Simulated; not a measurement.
**SiNH5 (singlet): B3LYP, r2SCAN0, BHLYP over a scan of the distance N1–H4 along a hydrogen transfer, cc-pVDZ**

How well do these functionals follow the top wave-function level for SiNH5 (singlet) over a scan of the distance N1–H4 along a hydrogen transfer?

The runs use an electronic-structure code, Gaussian basis; cc-pVDZ, all electrons in the functionals.

The runs, in order: B3LYP, r2SCAN0, BHLYP, at 0.942 Å; 1.012 Å; 1.116 Å; 1.219 Å; 1.322 Å; 1.425 Å; 1.528 Å; 1.631 Å; 1.734 Å.

7 further runs of the same task are left out: 1 for a mislabelled method, 3 that didn't finish, 3 set aside as unsound or not needed.

### 1 What is computed

The geometry derives from fragments relaxed apart (PBE0/def2-TZVP) and kept rigid, so it is no stationary point. A hydrogen atom is moved between rigid fragments.

7 atoms, charge 0, spin multiplicity 1.

Atoms are counted from 1 here; the program's logs count them from 0.

Bond lengths: N1–H2 1.012 Å, N1–H3 1.012 Å, N1–H4 1.012 Å, Si5–H6 1.526 Å, Si5–H7 1.526 Å. Angles: H2–N1–H3 107.1°, H2–N1–H4 107.1°, H3–N1–H4 107.1°, H6–Si5–H7 91.2°.

Geometry (Å):

```xyz
7
charge 0, multiplicity 1
N    -2.06224    0.02530   -0.01883
H    -2.35952    0.99313   -0.01883
H    -2.35952   -0.37700    0.86143
H    -1.04977    0.02530   -0.01883
Si    1.11176    0.02530   -0.01883
H     1.72395   -0.84898    1.07119
H     1.72395   -0.84898   -1.10884
```

No dispersion term is added. B3LYP takes the VWN-RPA correlation.

The geometry shown and the zero of energy belong to the point 1.012 Å. The yardstick, UCCSD(T), and other wave-function levels (R restricted, U unrestricted, valence and pair active spaces) come from earlier runs.

### 2 B3LYP, 0.942 Å

in.yaml

```yaml
crystal:
  periodic: [false, false, false]
  atoms:
    - {symbol: N, position_ang: [-2.060729, 0.025300, -0.018825]}
    - {symbol: H, position_ang: [-2.358008, 0.993134, -0.018825]}
    - {symbol: H, position_ang: [-2.358008, -0.376999, 0.861435]}
    - {symbol: H, position_ang: [-1.118729, 0.025300, -0.018825]}
    - {symbol: Si, position_ang: [1.113271, 0.025300, -0.018825]}
    - {symbol: H, position_ang: [1.725452, -0.848984, 1.071187]}
    - {symbol: H, position_ang: [1.725452, -0.848984, -1.108837]}
basis:
  gaussian: {orbitals: cc-pVDZ}
magnetization: {spin_polarized: true, initial_magnetization: 0}
hamiltonian: {xc: {name: B3LYP}}
```

On the command line:

```
dft run in.yaml --threads 1 --pin off --events-out ev --progress --plain --max-ram 2393MiB
```

What it wrote (excerpt; [...] marks lines left out):

```text
Functional definition: B3LYP
  name "B3LYP"
  cite "Stephens, Devlin, Chabalowski & Frisch, J. Phys. Chem. 98, 11623 (1994) doi:10.1021/j100096a001"
  cite "Becke, Phys. Rev. A 38, 3098 (1988) doi:10.1103/PhysRevA.38.3098"
  cite "Lee, Yang & Parr, Phys. Rev. B 37, 785 (1988) doi:10.1103/PhysRevB.37.785"
  cite "Vosko, Wilk & Nusair, Can. J. Phys. 58, 1200 (1980) doi:10.1139/p80-159"
[...]
534 factors; integrals over basis functions are off by at most 1.3e-3 eV
[...]
mean field -9447.05273781 eV, -347.1727846721 hartree, gradient 2.0e-6 eV, S^2 0.000000; 1 other end points of the search recorded, 0 dependent functions left out
reference -9447.05298144 eV, -347.1727936255 hartree; 13, 13 occupied and 44, 44 virtual orbitals, 534 factors
Total energy: -9447.05298144 eV, -347.1727936255 hartree
```

Wall time 1.4 s (1 thread of Intel Xeon 6975P-C, shared host).

From the report: ⟨S²⟩ of the determinant 0.000 (pure singlet: 0.00).

### 3 B3LYP, 1.012 Å

in.yaml

```yaml
crystal:
  periodic: [false, false, false]
  atoms:
    - {symbol: N, position_ang: [-2.062236, 0.025300, -0.018825]}
    - {symbol: H, position_ang: [-2.359515, 0.993134, -0.018825]}
    - {symbol: H, position_ang: [-2.359515, -0.376999, 0.861435]}
    - {symbol: H, position_ang: [-1.049775, 0.025300, -0.018825]}
    - {symbol: Si, position_ang: [1.111764, 0.025300, -0.018825]}
    - {symbol: H, position_ang: [1.723945, -0.848984, 1.071187]}
    - {symbol: H, position_ang: [1.723945, -0.848984, -1.108837]}
basis:
  gaussian: {orbitals: cc-pVDZ}
magnetization: {spin_polarized: true, initial_magnetization: 0}
hamiltonian: {xc: {name: B3LYP}}
```

The command is unchanged.

What it wrote (excerpt; [...] marks lines left out):

```text
Functional definition: B3LYP
  name "B3LYP"
  cite "Stephens, Devlin, Chabalowski & Frisch, J. Phys. Chem. 98, 11623 (1994) doi:10.1021/j100096a001"
  cite "Becke, Phys. Rev. A 38, 3098 (1988) doi:10.1103/PhysRevA.38.3098"
  cite "Lee, Yang & Parr, Phys. Rev. B 37, 785 (1988) doi:10.1103/PhysRevB.37.785"
  cite "Vosko, Wilk & Nusair, Can. J. Phys. 58, 1200 (1980) doi:10.1139/p80-159"
[...]
535 factors; integrals over basis functions are off by at most 1.3e-3 eV
[...]
mean field -9447.20803125 eV, -347.1784916007 hartree, gradient 1.9e-5 eV, S^2 0.000000; 1 other end points of the search recorded, 0 dependent functions left out
reference -9447.20827498 eV, -347.1785005579 hartree; 13, 13 occupied and 44, 44 virtual orbitals, 535 factors
Total energy: -9447.20827498 eV, -347.1785005579 hartree
```

Run time: 1.4 s. Hardware: 1 thread of Intel Xeon 6975P-C, shared host.

From the report: ⟨S²⟩ of the determinant 0.000 (pure singlet: 0.00).

### 4 B3LYP, 1.116 Å

in.yaml

```yaml
crystal:
  periodic: [false, false, false]
  atoms:
    - {symbol: N, position_ang: [-2.064450, 0.025300, -0.018825]}
    - {symbol: H, position_ang: [-2.361730, 0.993134, -0.018825]}
    - {symbol: H, position_ang: [-2.361729, -0.376999, 0.861435]}
    - {symbol: H, position_ang: [-0.948450, 0.025300, -0.018825]}
    - {symbol: Si, position_ang: [1.109550, 0.025300, -0.018825]}
    - {symbol: H, position_ang: [1.721730, -0.848984, 1.071187]}
    - {symbol: H, position_ang: [1.721730, -0.848984, -1.108837]}
basis:
  gaussian: {orbitals: cc-pVDZ}
magnetization: {spin_polarized: true, initial_magnetization: 0}
hamiltonian: {xc: {name: B3LYP}}
```

The command is unchanged.

What it wrote (excerpt; [...] marks lines left out):

```text
Functional definition: B3LYP
  name "B3LYP"
  cite "Stephens, Devlin, Chabalowski & Frisch, J. Phys. Chem. 98, 11623 (1994) doi:10.1021/j100096a001"
  cite "Becke, Phys. Rev. A 38, 3098 (1988) doi:10.1103/PhysRevA.38.3098"
  cite "Lee, Yang & Parr, Phys. Rev. B 37, 785 (1988) doi:10.1103/PhysRevB.37.785"
  cite "Vosko, Wilk & Nusair, Can. J. Phys. 58, 1200 (1980) doi:10.1139/p80-159"
[...]
536 factors; integrals over basis functions are off by at most 1.3e-3 eV
[...]
mean field -9447.06505912 eV, -347.1732374718 hartree, gradient 1.2e-5 eV, S^2 0.000000; 1 other end points of the search recorded, 0 dependent functions left out
reference -9447.06530295 eV, -347.1732464324 hartree; 13, 13 occupied and 44, 44 virtual orbitals, 536 factors
Total energy: -9447.06530295 eV, -347.1732464324 hartree
```

Run time: 1.4 s. Hardware: 1 thread of Intel Xeon 6975P-C, shared host.

From the report: ⟨S²⟩ of the determinant 0.000 (pure singlet: 0.00).

From 1.012 Å: +0.143 eV.

### 5 B3LYP, 1.219 Å

in.yaml

```yaml
crystal:
  periodic: [false, false, false]
  atoms:
    - {symbol: N, position_ang: [-2.066653, 0.025300, -0.018825]}
    - {symbol: H, position_ang: [-2.363932, 0.993134, -0.018825]}
    - {symbol: H, position_ang: [-2.363932, -0.376999, 0.861435]}
    - {symbol: H, position_ang: [-0.847653, 0.025300, -0.018825]}
    - {symbol: Si, position_ang: [1.107347, 0.025300, -0.018825]}
    - {symbol: H, position_ang: [1.719528, -0.848984, 1.071187]}
    - {symbol: H, position_ang: [1.719528, -0.848984, -1.108837]}
basis:
  gaussian: {orbitals: cc-pVDZ}
magnetization: {spin_polarized: true, initial_magnetization: 0}
hamiltonian: {xc: {name: B3LYP}}
```

Same command.

What it wrote (excerpt; [...] marks lines left out):

```text
Functional definition: B3LYP
  name "B3LYP"
  cite "Stephens, Devlin, Chabalowski & Frisch, J. Phys. Chem. 98, 11623 (1994) doi:10.1021/j100096a001"
  cite "Becke, Phys. Rev. A 38, 3098 (1988) doi:10.1103/PhysRevA.38.3098"
  cite "Lee, Yang & Parr, Phys. Rev. B 37, 785 (1988) doi:10.1103/PhysRevB.37.785"
  cite "Vosko, Wilk & Nusair, Can. J. Phys. 58, 1200 (1980) doi:10.1139/p80-159"
[...]
537 factors; integrals over basis functions are off by at most 1.3e-3 eV
[...]
mean field -9446.70900200 eV, -347.1601526141 hartree, gradient 6.1e-6 eV, S^2 0.000000; 1 other end points of the search recorded, 0 dependent functions left out
reference -9446.70924588 eV, -347.1601615766 hartree; 13, 13 occupied and 44, 44 virtual orbitals, 537 factors
Total energy: -9446.70924588 eV, -347.1601615766 hartree
```

Run time: 1.8 s. Hardware: 1 thread of Intel Xeon 6975P-C, shared host.

From the report: ⟨S²⟩ of the determinant 0.000 (pure singlet: 0.00).

From 1.012 Å: +0.499 eV.

### 6 B3LYP, 1.322 Å

in.yaml

```yaml
crystal:
  periodic: [false, false, false]
  atoms:
    - {symbol: N, position_ang: [-2.068855, 0.025300, -0.018825]}
    - {symbol: H, position_ang: [-2.366135, 0.993134, -0.018825]}
    - {symbol: H, position_ang: [-2.366134, -0.376999, 0.861435]}
    - {symbol: H, position_ang: [-0.746855, 0.025300, -0.018825]}
    - {symbol: Si, position_ang: [1.105145, 0.025300, -0.018825]}
    - {symbol: H, position_ang: [1.717325, -0.848984, 1.071187]}
    - {symbol: H, position_ang: [1.717325, -0.848984, -1.108837]}
basis:
  gaussian: {orbitals: cc-pVDZ}
magnetization: {spin_polarized: true, initial_magnetization: 0}
hamiltonian: {xc: {name: B3LYP}}
```

The command is unchanged.

What it wrote (excerpt; [...] marks lines left out):

```text
Functional definition: B3LYP
  name "B3LYP"
  cite "Stephens, Devlin, Chabalowski & Frisch, J. Phys. Chem. 98, 11623 (1994) doi:10.1021/j100096a001"
  cite "Becke, Phys. Rev. A 38, 3098 (1988) doi:10.1103/PhysRevA.38.3098"
  cite "Lee, Yang & Parr, Phys. Rev. B 37, 785 (1988) doi:10.1103/PhysRevB.37.785"
  cite "Vosko, Wilk & Nusair, Can. J. Phys. 58, 1200 (1980) doi:10.1139/p80-159"
[...]
537 factors; integrals over basis functions are off by at most 1.4e-3 eV
[...]
mean field -9446.29040972 eV, -347.1447696318 hartree, gradient 5.6e-6 eV, S^2 0.057561; 3 other end points of the search recorded, 0 dependent functions left out
reference -9446.29065362 eV, -347.1447785946 hartree; 13, 13 occupied and 44, 44 virtual orbitals, 537 factors
Total energy: -9446.29065362 eV, -347.1447785946 hartree
```

It took 3 s on 1 thread of Intel Xeon 6975P-C, shared host.

From the report: ⟨S²⟩ of the determinant 0.058 (pure singlet: 0.00).

From 1.012 Å: +0.918 eV.

### 7 B3LYP, 1.425 Å

in.yaml

```yaml
crystal:
  periodic: [false, false, false]
  atoms:
    - {symbol: N, position_ang: [-2.071058, 0.025300, -0.018825]}
    - {symbol: H, position_ang: [-2.368338, 0.993134, -0.018825]}
    - {symbol: H, position_ang: [-2.368337, -0.376999, 0.861435]}
    - {symbol: H, position_ang: [-0.646058, 0.025300, -0.018825]}
    - {symbol: Si, position_ang: [1.102942, 0.025300, -0.018825]}
    - {symbol: H, position_ang: [1.715122, -0.848984, 1.071187]}
    - {symbol: H, position_ang: [1.715122, -0.848984, -1.108837]}
basis:
  gaussian: {orbitals: cc-pVDZ}
magnetization: {spin_polarized: true, initial_magnetization: 0}
hamiltonian: {xc: {name: B3LYP}}
```

Same command.

What it wrote (excerpt; [...] marks lines left out):

```text
Functional definition: B3LYP
  name "B3LYP"
  cite "Stephens, Devlin, Chabalowski & Frisch, J. Phys. Chem. 98, 11623 (1994) doi:10.1021/j100096a001"
  cite "Becke, Phys. Rev. A 38, 3098 (1988) doi:10.1103/PhysRevA.38.3098"
  cite "Lee, Yang & Parr, Phys. Rev. B 37, 785 (1988) doi:10.1103/PhysRevB.37.785"
  cite "Vosko, Wilk & Nusair, Can. J. Phys. 58, 1200 (1980) doi:10.1139/p80-159"
[...]
536 factors; integrals over basis functions are off by at most 1.4e-3 eV
[...]
mean field -9445.93964638 eV, -347.1318793167 hartree, gradient 5.3e-5 eV, S^2 0.385298; 3 other end points of the search recorded, 0 dependent functions left out
reference -9445.93989014 eV, -347.1318882747 hartree; 13, 13 occupied and 44, 44 virtual orbitals, 536 factors
Total energy: -9445.93989014 eV, -347.1318882747 hartree
```

Run time: 1.9 s. Hardware: 1 thread of Intel Xeon 6975P-C, shared host.

From the report: ⟨S²⟩ of the determinant 0.385 (pure singlet: 0.00).

From 1.012 Å: +1.268 eV.

### 8 B3LYP, 1.528 Å

in.yaml

```yaml
crystal:
  periodic: [false, false, false]
  atoms:
    - {symbol: N, position_ang: [-2.073261, 0.025300, -0.018825]}
    - {symbol: H, position_ang: [-2.370540, 0.993134, -0.018825]}
    - {symbol: H, position_ang: [-2.370540, -0.376999, 0.861435]}
    - {symbol: H, position_ang: [-0.545261, 0.025300, -0.018825]}
    - {symbol: Si, position_ang: [1.100739, 0.025300, -0.018825]}
    - {symbol: H, position_ang: [1.712920, -0.848984, 1.071187]}
    - {symbol: H, position_ang: [1.712920, -0.848984, -1.108837]}
basis:
  gaussian: {orbitals: cc-pVDZ}
magnetization: {spin_polarized: true, initial_magnetization: 0}
hamiltonian: {xc: {name: B3LYP}}
```

The command is unchanged.

What it wrote (excerpt; [...] marks lines left out):

```text
Functional definition: B3LYP
  name "B3LYP"
  cite "Stephens, Devlin, Chabalowski & Frisch, J. Phys. Chem. 98, 11623 (1994) doi:10.1021/j100096a001"
  cite "Becke, Phys. Rev. A 38, 3098 (1988) doi:10.1103/PhysRevA.38.3098"
  cite "Lee, Yang & Parr, Phys. Rev. B 37, 785 (1988) doi:10.1103/PhysRevB.37.785"
  cite "Vosko, Wilk & Nusair, Can. J. Phys. 58, 1200 (1980) doi:10.1139/p80-159"
[...]
538 factors; integrals over basis functions are off by at most 1.4e-3 eV
[...]
mean field -9445.72929612 eV, -347.1241490870 hartree, gradient 1.5e-5 eV, S^2 0.641140; 3 other end points of the search recorded, 0 dependent functions left out
reference -9445.72954027 eV, -347.1241580596 hartree; 13, 13 occupied and 44, 44 virtual orbitals, 538 factors
Total energy: -9445.72954027 eV, -347.1241580596 hartree
```

Run time: 2.5 s. Hardware: 1 thread of Intel Xeon 6975P-C, shared host.

From the report: ⟨S²⟩ of the determinant 0.641 (pure singlet: 0.00). The determinant is far from a pure spin state, so its energy mixes those of several spin states (harmless only where they are near-degenerate, as at dissociation).

From 1.012 Å: +1.479 eV.

### 9 B3LYP, 1.631 Å

in.yaml

```yaml
crystal:
  periodic: [false, false, false]
  atoms:
    - {symbol: N, position_ang: [-2.075463, 0.025300, -0.018825]}
    - {symbol: H, position_ang: [-2.372743, 0.993134, -0.018825]}
    - {symbol: H, position_ang: [-2.372742, -0.376999, 0.861435]}
    - {symbol: H, position_ang: [-0.444463, 0.025300, -0.018825]}
    - {symbol: Si, position_ang: [1.098537, 0.025300, -0.018825]}
    - {symbol: H, position_ang: [1.710717, -0.848984, 1.071187]}
    - {symbol: H, position_ang: [1.710717, -0.848984, -1.108837]}
basis:
  gaussian: {orbitals: cc-pVDZ}
magnetization: {spin_polarized: true, initial_magnetization: 0}
hamiltonian: {xc: {name: B3LYP}}
```

Same command.

What it wrote (excerpt; [...] marks lines left out):

```text
Functional definition: B3LYP
  name "B3LYP"
  cite "Stephens, Devlin, Chabalowski & Frisch, J. Phys. Chem. 98, 11623 (1994) doi:10.1021/j100096a001"
  cite "Becke, Phys. Rev. A 38, 3098 (1988) doi:10.1103/PhysRevA.38.3098"
  cite "Lee, Yang & Parr, Phys. Rev. B 37, 785 (1988) doi:10.1103/PhysRevB.37.785"
  cite "Vosko, Wilk & Nusair, Can. J. Phys. 58, 1200 (1980) doi:10.1139/p80-159"
[...]
537 factors; integrals over basis functions are off by at most 1.3e-3 eV
[...]
mean field -9445.60776733 eV, -347.1196829866 hartree, gradient 1.6e-5 eV, S^2 0.795595; 3 other end points of the search recorded, 0 dependent functions left out
reference -9445.60801126 eV, -347.1196919506 hartree; 13, 13 occupied and 44, 44 virtual orbitals, 537 factors
Total energy: -9445.60801126 eV, -347.1196919506 hartree
```

Wall time 3.3 s (1 thread of Intel Xeon 6975P-C, shared host).

From the report: ⟨S²⟩ of the determinant 0.796 (pure singlet: 0.00). The determinant is far from a pure spin state, so its energy mixes those of several spin states (harmless only where they are near-degenerate, as at dissociation).

From 1.012 Å: +1.600 eV.

### 10 B3LYP, 1.734 Å

in.yaml

```yaml
crystal:
  periodic: [false, false, false]
  atoms:
    - {symbol: N, position_ang: [-2.077666, 0.025300, -0.018825]}
    - {symbol: H, position_ang: [-2.374946, 0.993134, -0.018825]}
    - {symbol: H, position_ang: [-2.374945, -0.376999, 0.861435]}
    - {symbol: H, position_ang: [-0.343666, 0.025300, -0.018825]}
    - {symbol: Si, position_ang: [1.096334, 0.025300, -0.018825]}
    - {symbol: H, position_ang: [1.708514, -0.848984, 1.071187]}
    - {symbol: H, position_ang: [1.708514, -0.848984, -1.108837]}
basis:
  gaussian: {orbitals: cc-pVDZ}
magnetization: {spin_polarized: true, initial_magnetization: 0}
hamiltonian: {xc: {name: B3LYP}}
```

Same command.

What it wrote (excerpt; [...] marks lines left out):

```text
Functional definition: B3LYP
  name "B3LYP"
  cite "Stephens, Devlin, Chabalowski & Frisch, J. Phys. Chem. 98, 11623 (1994) doi:10.1021/j100096a001"
  cite "Becke, Phys. Rev. A 38, 3098 (1988) doi:10.1103/PhysRevA.38.3098"
  cite "Lee, Yang & Parr, Phys. Rev. B 37, 785 (1988) doi:10.1103/PhysRevB.37.785"
  cite "Vosko, Wilk & Nusair, Can. J. Phys. 58, 1200 (1980) doi:10.1139/p80-159"
[...]
534 factors; integrals over basis functions are off by at most 1.5e-3 eV
[...]
mean field -9445.46245036 eV, -347.1143426862 hartree, gradient 1.8e-5 eV, S^2 0.882159; 3 other end points of the search recorded, 0 dependent functions left out
reference -9445.46269387 eV, -347.1143516350 hartree; 13, 13 occupied and 44, 44 virtual orbitals, 534 factors
Total energy: -9445.46269387 eV, -347.1143516350 hartree
```

Wall time 2.2 s (1 thread of Intel Xeon 6975P-C, shared host).

From the report: ⟨S²⟩ of the determinant 0.882 (pure singlet: 0.00). The determinant is far from a pure spin state, so its energy mixes those of several spin states (harmless only where they are near-degenerate, as at dissociation).

From 1.012 Å: +1.746 eV.

(Continued in part 2 of 3.)
